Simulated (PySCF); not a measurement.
Molecule: SMILES C=CCl, C₂H₃Cl.

Bonds (- single, = double, # triple, : aromatic): C1=C2 1.329 Å, C2-Cl3 1.726 Å. C1 carries H4, H5; C2 carries H6. H4 is cis to Cl3; H5 is trans to Cl3.

Spin–spin couplings on one PBE0-D3(BJ)/def2-SVP geometry, PySCF 2.14.0 with density-fitted response routines, gas phase, non-relativistic, equivalent pairs averaged; isotopes ¹H; basis pcJ-1.

Reference values (Hz): ³J(H5,H6) = 7.3 (measured; UCL NMR lecture notes, Spin-Spin Coupling (L3_3_97)); ³J(H4,H6) = 14.4 (measured; UCL NMR lecture notes, Spin-Spin Coupling (L3_3_97)); ²J(H4,H5) = -1.4 (measured; UCL NMR lecture notes, Spin-Spin Coupling (L3_3_97)).

How do the couplings (Hz) change with the functional? Times are CPU seconds on shared hosts with different chips, so compare them loosely.

## Answers


| functional | functions | ³J(H5,H6) | ³J(H4,H6) | ²J(H4,H5) | mean abs. error | core-s |
| --- | --- | --- | --- | --- | --- | --- |
| LDA | 115 | 5.9 | 11.5 | 0.0 | 1.9 | 2.7 |
| PBE | 115 | 7.0 | 15.0 | -0.7 | 0.5 | 3.7 |
| KT2 | 115 | 8.7 | 20.3 | -2.6 | 2.8 | 3.9 |
| B3LYP | 115 | 8.3 | 16.4 | -0.8 | 1.2 | 4.4 |
| PBE0 | 115 | 8.3 | 16.4 | -2.7 | 1.4 | 3.2 |
| B97-2 | 115 | 7.3 | 14.5 | -1.5 | 0.1 | 3.1 |
| BHandHLYP | 115 | 10.8 | 19.5 | -4.0 | 3.7 | 6 |
| CAM-B3LYP | 115 | 9.0 | 16.6 | -1.4 | 1.3 | 7 |

Errors compare magnitudes, without vibrational corrections, and the largest couplings weigh most in the mean. Closest: B97-2; furthest: BHandHLYP. Left out for a near triplet instability: HF/pcJ-1.
